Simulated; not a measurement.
YB2 in space group P6/mmm (No. 191; Y on 1a, B on 2d), DFT-PBEsol with PAW potentials, all energies at zero smearing, with the estimated change up to a 700 eV cutoff added, with one set of potentials and settings (totals compare only within such a set). Cell of 3 atoms (1 Y, 2 B): -4102.298 eV.

```json
[
 {"element": "Y", "reference phase": "P6_3/mmc, 2 atoms in the cell", "E (eV/atom)": "-3795.0735"},
 {"element": "B", "reference phase": "R-3m, 12 atoms in the cell", "E (eV/atom)": "-152.6698"}
]
```

Formation energy per atom, worked out: (-4102.298 − 1×(-3795.0735) − 2×(-152.6698))/3 = -0.628 eV/atom (-61 kJ per mol of atoms), at 0 K, without zero-point energy or fitted corrections.

Measured, for comparison: ΔH_f (eV/atom) -0.37 [room temperature; 298 K; as given in Amanda Wang, Ryan Kingsbury, Matthew McDermott et al., Scientific Reports (2021), doi:10.1038/s41598-021-94550-5] against -0.63. The calculation is for a static lattice.

The workflow started from an entry of the Crystallography Open Database (COD). Its standing as an ambient phase is unchecked. Symmetry was held in the PBEsol relaxation; its stability against distortions is not shown here. No spin polarisation was allowed. The references are the lowest solids computed at this level, not always the standard phases.

Potentials: the later of the program's two PAW sets.
